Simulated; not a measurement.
Cubic ReO3 was calculated with r²SCAN+SOC (PAW).

Run with plane-wave cutoff 560 eV, 14×14×14 k mesh, Fermi–Dirac smearing 0.05 eV, PAW data made under PBE.

Equation-of-state points:

| V (Å³/atom) | E − E_lowest (meV/atom) |
|---|---|
| 12.354 | 43.72 |
| 12.617 | 18.69 |
| 12.880 | 4.50 |
| 13.143 | 0.00 |
| 13.406 | 4.17 |
| 13.669 | 16.10 |
| 13.931 | 34.95 |

**Question.** Estimate the bulk modulus and its pressure derivative from these points.

**Answer.** V0 = 13.143 Å³/atom, B0 = 264 GPa, B′ = 4.6 (fit to the energies at full precision).

Measured, for comparison: equilibrium volume per atom 13.18 Å³/atom (12 K, zero-point motion not removed; as tabulated in Božin et al. (2012), arXiv:1206.7116). Computed (rounded) less measured: equilibrium volume per atom -0.3 %.

The program is a quantum-chemistry and plane-wave code.
